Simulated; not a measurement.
According to plane-wave PAW PBE, Sc in the hcp (Mg type) structure (P6_3/mmc) relaxes to a = 3.319 Å, c = 5.163 Å. Sc has 12 nearest neighbours from 3.22 Å (anticuboctahedral).

Electronic character: metallic (no gap).

The bulk modulus is 54.1 GPa. The relaxed-ion elastic constants in GPa are C11 = 98.5, C12 = 38.0, C13 = 29.0, C33 = 100, C44 = 30.9. The elastic constants imply a Debye temperature near 368 K.

Measured, for comparison: V (Å³/atom) 24.77 [static lattice; 0 K; as given in K. Lejaeghere, V. Van Speybroeck, G. Van Oost et al., Critical reviews in solid state and materials sciences (2013), arXiv:1204.2733] against 24.63; B₀ (GPa) 55.6 [static lattice; 0 K; sources disagree; as given in Vázquez-Parga, Fernández-Martínez, Viñes, J. Chem. Theory Comput. (2023), doi:10.1021/acs.jctc.3c00612] against 54.1; C11 (GPa) 99.0 [temperature not stated; as given in Michael J. Mehl, Dimitrios A. Papaconstantopoulos, Physical review. B, Condensed matter (1996), arXiv:mtrl-th/9602003] against 98.5. The calculation is for a static lattice.

The cell was relaxed with PBE under the symmetry of its start. No spin polarisation was allowed. As this level gives no gap, shear constants depend on the k-mesh and smearing (Fermi–Dirac, 0.1 eV here). Axis ratios of metals converge slowly with the k-mesh, so a and c are less sure than the volume. On the denser mesh and wider smearing of the elastic run this cell carries a stress of 0.4 GPa.

Potentials: the later of the program's two PAW sets.
